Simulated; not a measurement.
Question: Al (fcc (Cu type), Fm-3m) is relaxed with DFT-PBE with PAW potentials. What lattice parameters of the conventional cell result?

Answer: a = 4.040 Å.

Measured, for comparison: a (Å) 4.018 [static lattice; 0 K; as given in Daniel Mejia-Rodriguez, S. B. Trickey, Physical review. B. (2018), arXiv:1807.09216] against 4.040. The calculation is for a static lattice.

Symmetry was held in the PBE relaxation.

Potentials: the earlier of the program's two PAW sets.
